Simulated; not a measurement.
# BCl2 (quartet): wB97M-V, B2PLYP over vertical spin and charge gaps, def2-QZVPP

How well do these functionals follow the top wave-function level for BCl2 (quartet) over vertical spin and charge gaps?

The runs use an electronic-structure code, Gaussian basis; def2-QZVPP, all electrons in the functionals, frozen cores in the correlation of double hybrids and RPA.

To be run: wB97M-V, B2PLYP, at charge 0, quartet; charge 0, doublet; charge 0, sextet; charge 1, triplet; charge 1, quintet.

3 further runs of the same task are left out: 1 that didn't finish, 2 set aside as unsound or not needed.

### 1 What is computed

The geometry is a PBE0/def2-TZVP stationary point (not a proven minimum).

3 atoms, charge 0, spin multiplicity 4.

Atoms are counted from 1 here; the program's logs count them from 0.

Bond lengths: B1–Cl2 1.837 Å, B1–Cl3 1.837 Å. Angles: Cl2–B1–Cl3 89.7°.

No dispersion term is added; wB97M-V holds VV10 nonlocal correlation.

The geometry shown and the zero of energy belong to the point charge 0, quartet. The yardstick, UCCSD(T), and other wave-function levels (R restricted, U unrestricted, valence and pair active spaces) come from earlier runs.

### 2 wB97M-V, charge 0, quartet

Input file in.yaml:

```yaml
crystal:
  periodic: [false, false, false]
  atoms:
    - {symbol: B, position_ang: [0.000000, -1.130054, 0.000000]}
    - {symbol: Cl, position_ang: [0.000000, 0.172299, -1.295539]}
    - {symbol: Cl, position_ang: [0.000000, 0.172299, 1.295539]}
basis:
  gaussian: {orbitals: "def2-QZVPP.json"}
magnetization: {spin_polarized: true, initial_magnetization: 3}
hamiltonian: {xc: {name: wB97M-V}}
output: {orbitals: {seedname: orbitals}}
```

Command:

```bash
dft run in.yaml --threads 1 --pin off --events-out ev --progress --plain --max-ram 2393MiB
```

Log:

```text
Functional definition: wB97M-V
  name "wB97M-V"
  cite "Mardirossian & Head-Gordon, J. Chem. Phys. 144, 214110 (2016) doi:10.1063/1.4952647"
  cite "Becke, J. Chem. Phys. 107, 8554 (1997) doi:10.1063/1.475007"
  cite "Vydrov & Van Voorhis, J. Chem. Phys. 133, 244103 (2010) doi:10.1063/1.3521275"
  # Of w^i u^j: cxij and so on, Table III.
  parameter omega = 0.3/bohr
  parameter cx = 0.15
  parameter cx01 = 1.007
  parameter cx10 = 0.259
  parameter css00 = 0.443
  parameter css04 = -1.437
  parameter css10 = -4.535
  parameter css20 = -3.390
  parameter css43 = 4.278
  parameter cos00 = 1.000
  parameter cos10 = 1.358
  parameter cos20 = 2.924
  parameter cos21 = -8.812
  parameter cos60 = -1.390
  parameter cos61 = 9.142
  parameter b = 6.0
  parameter c = 0.01
  gx(w, u) = 1 - cx + cx01*u + cx10*w
  gss(w, u) = css00 + css04*u^4 + css10*w + css20*w^2 + css43*w^4*u^3
  gos(w, u) = cos00 + cos10*w + (cos20 + cos21*u)*w^2 + (cos60 + cos61*u)*w^6
  exchange = spin_sum(e_x_unif_sr(omega)*gx(b97_w, b97_u_x)) + cx*exact_x_sr(omega) + exact_x_lr(omega)
  correlation = spin_sum(e_c_pw_mod_same_spin*gss(b97_w, b97_u_same))
      + integral(e_c_pw_mod_opposite_spin*gos(b97_w_opposite, b97_u_opposite)) + vv10(b, c)
893 factors; their error is unknown
142 factors; integrals over basis functions are off by at most 7.3e-5 eV
mean field evaluation 1: about -25715.5616 eV, gradient 8.1e0 eV
mean field evaluation 2: about -25716.2164 eV, gradient 4.8e0 eV
mean field evaluation 4: about -25716.4403 eV, gradient 6.0e-1 eV
mean field evaluation 8: about -25716.4640 eV, gradient 3.2e-2 eV
mean field evaluation 16: about -25716.4641 eV, gradient 7.7e-5 eV
mean field -25716.46406857 eV, -945.0626232745 hartree, gradient 2.1e-5 eV, S^2 3.755888; 1 other end points of the search recorded, 0 dependent functions left out
reference -25716.46410875 eV, -945.0626247512 hartree; 21, 18 occupied and 176, 179 virtual orbitals, 893 factors
Total energy: -25716.46410875 eV, -945.0626247512 hartree
```

Wall time 16 s (1 thread of Intel Xeon 6975P-C, shared host); peak memory 0.6 GiB.

From the report: ⟨S²⟩ of the determinant 3.756 (pure quartet: 3.75).

### 3 wB97M-V, charge 0, doublet

in.yaml: that of step 2 with these lines changed.

```diff
@@ -8,3 +8,3 @@
   gaussian: {orbitals: "def2-QZVPP.json"}
-magnetization: {spin_polarized: true, initial_magnetization: 3}
+magnetization: {spin_polarized: true, initial_magnetization: 1}
 hamiltonian: {xc: {name: wB97M-V}}
```

The command is unchanged.

Log:

```text
Functional definition: wB97M-V
  name "wB97M-V"
  cite "Mardirossian & Head-Gordon, J. Chem. Phys. 144, 214110 (2016) doi:10.1063/1.4952647"
  cite "Becke, J. Chem. Phys. 107, 8554 (1997) doi:10.1063/1.475007"
  cite "Vydrov & Van Voorhis, J. Chem. Phys. 133, 244103 (2010) doi:10.1063/1.3521275"
  # Of w^i u^j: cxij and so on, Table III.
  parameter omega = 0.3/bohr
  parameter cx = 0.15
  parameter cx01 = 1.007
  parameter cx10 = 0.259
  parameter css00 = 0.443
  parameter css04 = -1.437
  parameter css10 = -4.535
  parameter css20 = -3.390
  parameter css43 = 4.278
  parameter cos00 = 1.000
  parameter cos10 = 1.358
  parameter cos20 = 2.924
  parameter cos21 = -8.812
  parameter cos60 = -1.390
  parameter cos61 = 9.142
  parameter b = 6.0
  parameter c = 0.01
  gx(w, u) = 1 - cx + cx01*u + cx10*w
  gss(w, u) = css00 + css04*u^4 + css10*w + css20*w^2 + css43*w^4*u^3
  gos(w, u) = cos00 + cos10*w + (cos20 + cos21*u)*w^2 + (cos60 + cos61*u)*w^6
  exchange = spin_sum(e_x_unif_sr(omega)*gx(b97_w, b97_u_x)) + cx*exact_x_sr(omega) + exact_x_lr(omega)
  correlation = spin_sum(e_c_pw_mod_same_spin*gss(b97_w, b97_u_same))
      + integral(e_c_pw_mod_opposite_spin*gos(b97_w_opposite, b97_u_opposite)) + vv10(b, c)
893 factors; their error is unknown
142 factors; integrals over basis functions are off by at most 7.3e-5 eV
mean field evaluation 1: about -25719.0484 eV, gradient 1.2e1 eV
mean field evaluation 2: about -25719.5154 eV, gradient 1.2e1 eV
mean field evaluation 4: about -25720.2699 eV, gradient 7.9e-1 eV
mean field evaluation 8: about -25720.2858 eV, gradient 4.1e-2 eV
mean field evaluation 16: about -25720.2992 eV, gradient 8.9e-5 eV
mean field -25720.29916128 eV, -945.2035603322 hartree, gradient 8.9e-5 eV, S^2 0.752824; 0 other end points of the search recorded, 0 dependent functions left out
reference -25720.29919976 eV, -945.2035617462 hartree; 20, 19 occupied and 177, 178 virtual orbitals, 893 factors
Total energy: -25720.29919976 eV, -945.2035617462 hartree
```

Wall time 10 s (1 thread of Intel Xeon 6975P-C, shared host); peak memory 0.59 GiB.

From the report: ⟨S²⟩ of the determinant 0.753 (pure doublet: 0.75).

From charge 0, quartet: -3.835 eV.

### 4 wB97M-V, charge 0, sextet

in.yaml: that of step 3 with these lines changed.

```diff
@@ -8,3 +8,3 @@
   gaussian: {orbitals: "def2-QZVPP.json"}
-magnetization: {spin_polarized: true, initial_magnetization: 1}
+magnetization: {spin_polarized: true, initial_magnetization: 5}
 hamiltonian: {xc: {name: wB97M-V}}
```

The command is unchanged.

Log:

```text
Functional definition: wB97M-V
  name "wB97M-V"
  cite "Mardirossian & Head-Gordon, J. Chem. Phys. 144, 214110 (2016) doi:10.1063/1.4952647"
  cite "Becke, J. Chem. Phys. 107, 8554 (1997) doi:10.1063/1.475007"
  cite "Vydrov & Van Voorhis, J. Chem. Phys. 133, 244103 (2010) doi:10.1063/1.3521275"
  # Of w^i u^j: cxij and so on, Table III.
  parameter omega = 0.3/bohr
  parameter cx = 0.15
  parameter cx01 = 1.007
  parameter cx10 = 0.259
  parameter css00 = 0.443
  parameter css04 = -1.437
  parameter css10 = -4.535
  parameter css20 = -3.390
  parameter css43 = 4.278
  parameter cos00 = 1.000
  parameter cos10 = 1.358
  parameter cos20 = 2.924
  parameter cos21 = -8.812
  parameter cos60 = -1.390
  parameter cos61 = 9.142
  parameter b = 6.0
  parameter c = 0.01
  gx(w, u) = 1 - cx + cx01*u + cx10*w
  gss(w, u) = css00 + css04*u^4 + css10*w + css20*w^2 + css43*w^4*u^3
  gos(w, u) = cos00 + cos10*w + (cos20 + cos21*u)*w^2 + (cos60 + cos61*u)*w^6
  exchange = spin_sum(e_x_unif_sr(omega)*gx(b97_w, b97_u_x)) + cx*exact_x_sr(omega) + exact_x_lr(omega)
  correlation = spin_sum(e_c_pw_mod_same_spin*gss(b97_w, b97_u_same))
      + integral(e_c_pw_mod_opposite_spin*gos(b97_w_opposite, b97_u_opposite)) + vv10(b, c)
893 factors; their error is unknown
142 factors; integrals over basis functions are off by at most 7.3e-5 eV
mean field evaluation 1: about -25704.4790 eV, gradient 1.9e1 eV
mean field evaluation 2: about -25706.0580 eV, gradient 1.5e1 eV
mean field evaluation 4: about -25707.2500 eV, gradient 1.1e0 eV
mean field evaluation 8: about -25707.2715 eV, gradient 4.2e-2 eV
mean field evaluation 16: about -25707.2845 eV, gradient 3.4e-4 eV
mean field evaluation 32: about -25707.4550 eV, gradient 3.6e-5 eV
mean field evaluation 64: about -25707.4212 eV, gradient 7.3e-1 eV
mean field -25707.45500084 eV, -944.7315461420 hartree, gradient 6.9e-6 eV, S^2 8.757993; 8 other end points of the search recorded, 0 dependent functions left out
reference -25707.45503655 eV, -944.7315474545 hartree; 22, 17 occupied and 175, 180 virtual orbitals, 893 factors
Total energy: -25707.45503655 eV, -944.7315474545 hartree
```

Run time: 77 s. Hardware: 1 thread of Intel Xeon 6975P-C, shared host; peak memory 0.78 GiB.

From the report: ⟨S²⟩ of the determinant 8.758 (pure sextet: 8.75).

From charge 0, quartet: +9.009 eV.

### 5 wB97M-V, charge 1, triplet

in.yaml: that of step 4 with these lines changed.

```diff
@@ -8,3 +8,4 @@
   gaussian: {orbitals: "def2-QZVPP.json"}
-magnetization: {spin_polarized: true, initial_magnetization: 5}
+total_charge: 1
+magnetization: {spin_polarized: true, initial_magnetization: 2}
 hamiltonian: {xc: {name: wB97M-V}}
```

Same command.

Log:

```text
Functional definition: wB97M-V
  name "wB97M-V"
  cite "Mardirossian & Head-Gordon, J. Chem. Phys. 144, 214110 (2016) doi:10.1063/1.4952647"
  cite "Becke, J. Chem. Phys. 107, 8554 (1997) doi:10.1063/1.475007"
  cite "Vydrov & Van Voorhis, J. Chem. Phys. 133, 244103 (2010) doi:10.1063/1.3521275"
  # Of w^i u^j: cxij and so on, Table III.
  parameter omega = 0.3/bohr
  parameter cx = 0.15
  parameter cx01 = 1.007
  parameter cx10 = 0.259
  parameter css00 = 0.443
  parameter css04 = -1.437
  parameter css10 = -4.535
  parameter css20 = -3.390
  parameter css43 = 4.278
  parameter cos00 = 1.000
  parameter cos10 = 1.358
  parameter cos20 = 2.924
  parameter cos21 = -8.812
  parameter cos60 = -1.390
  parameter cos61 = 9.142
  parameter b = 6.0
  parameter c = 0.01
  gx(w, u) = 1 - cx + cx01*u + cx10*w
  gss(w, u) = css00 + css04*u^4 + css10*w + css20*w^2 + css43*w^4*u^3
  gos(w, u) = cos00 + cos10*w + (cos20 + cos21*u)*w^2 + (cos60 + cos61*u)*w^6
  exchange = spin_sum(e_x_unif_sr(omega)*gx(b97_w, b97_u_x)) + cx*exact_x_sr(omega) + exact_x_lr(omega)
  correlation = spin_sum(e_c_pw_mod_same_spin*gss(b97_w, b97_u_same))
      + integral(e_c_pw_mod_opposite_spin*gos(b97_w_opposite, b97_u_opposite)) + vv10(b, c)
893 factors; their error is unknown
142 factors; integrals over basis functions are off by at most 7.3e-5 eV
mean field evaluation 1: about -25708.3470 eV, gradient 1.5e1 eV
mean field evaluation 2: about -25709.1687 eV, gradient 1.1e1 eV
mean field evaluation 4: about -25709.6896 eV, gradient 9.7e-1 eV
mean field evaluation 8: about -25709.7076 eV, gradient 4.7e-2 eV
mean field evaluation 16: about -25709.7208 eV, gradient 4.1e-4 eV
mean field -25709.72079745 eV, -944.8148126316 hartree, gradient 4.3e-5 eV, S^2 2.005240; 1 other end points of the search recorded, 0 dependent functions left out
reference -25709.72083824 eV, -944.8148141307 hartree; 20, 18 occupied and 177, 179 virtual orbitals, 893 factors
Total energy: -25709.72083824 eV, -944.8148141307 hartree
```

Run time: 12 s. Hardware: 1 thread of Intel Xeon 6975P-C, shared host; peak memory 0.59 GiB.

From the report: ⟨S²⟩ of the determinant 2.005 (pure triplet: 2.00).

From charge 0, quartet: +6.743 eV.

### 6 wB97M-V, charge 1, quintet

in.yaml: that of step 5 with these lines changed.

```diff
@@ -9,3 +9,3 @@
 total_charge: 1
-magnetization: {spin_polarized: true, initial_magnetization: 2}
+magnetization: {spin_polarized: true, initial_magnetization: 4}
 hamiltonian: {xc: {name: wB97M-V}}
```

Launched as before.

Log:

```text
Functional definition: wB97M-V
  name "wB97M-V"
  cite "Mardirossian & Head-Gordon, J. Chem. Phys. 144, 214110 (2016) doi:10.1063/1.4952647"
  cite "Becke, J. Chem. Phys. 107, 8554 (1997) doi:10.1063/1.475007"
  cite "Vydrov & Van Voorhis, J. Chem. Phys. 133, 244103 (2010) doi:10.1063/1.3521275"
  # Of w^i u^j: cxij and so on, Table III.
  parameter omega = 0.3/bohr
  parameter cx = 0.15
  parameter cx01 = 1.007
  parameter cx10 = 0.259
  parameter css00 = 0.443
  parameter css04 = -1.437
  parameter css10 = -4.535
  parameter css20 = -3.390
  parameter css43 = 4.278
  parameter cos00 = 1.000
  parameter cos10 = 1.358
  parameter cos20 = 2.924
  parameter cos21 = -8.812
  parameter cos60 = -1.390
  parameter cos61 = 9.142
  parameter b = 6.0
  parameter c = 0.01
  gx(w, u) = 1 - cx + cx01*u + cx10*w
  gss(w, u) = css00 + css04*u^4 + css10*w + css20*w^2 + css43*w^4*u^3
  gos(w, u) = cos00 + cos10*w + (cos20 + cos21*u)*w^2 + (cos60 + cos61*u)*w^6
  exchange = spin_sum(e_x_unif_sr(omega)*gx(b97_w, b97_u_x)) + cx*exact_x_sr(omega) + exact_x_lr(omega)
  correlation = spin_sum(e_c_pw_mod_same_spin*gss(b97_w, b97_u_same))
      + integral(e_c_pw_mod_opposite_spin*gos(b97_w_opposite, b97_u_opposite)) + vv10(b, c)
893 factors; their error is unknown
142 factors; integrals over basis functions are off by at most 7.3e-5 eV
mean field evaluation 1: about -25702.8559 eV, gradient 1.2e1 eV
mean field evaluation 2: about -25703.6507 eV, gradient 7.7e0 eV
mean field evaluation 4: about -25703.9928 eV, gradient 7.4e-1 eV
mean field evaluation 8: about -25704.0196 eV, gradient 3.2e-2 eV
mean field evaluation 16: about -25704.0196 eV, gradient 2.0e-4 eV
mean field evaluation 32: about -25704.0637 eV, gradient 6.3e-3 eV
mean field evaluation 64: about -25703.8079 eV, gradient 6.1e0 eV
mean field -25704.06372119 eV, -944.6069189136 hartree, gradient 2.2e-6 eV, S^2 6.007077; 7 other end points of the search recorded, 0 dependent functions left out
reference -25704.06376459 eV, -944.6069205085 hartree; 21, 17 occupied and 176, 180 virtual orbitals, 893 factors
Total energy: -25704.06376459 eV, -944.6069205085 hartree
```

It took 68 s on 1 thread of Intel Xeon 6975P-C, shared host; peak memory 0.8 GiB.

From the report: ⟨S²⟩ of the determinant 6.007 (pure quintet: 6.00).

From charge 0, quartet: +12.400 eV.

(Part 1 of 2 ends here.)
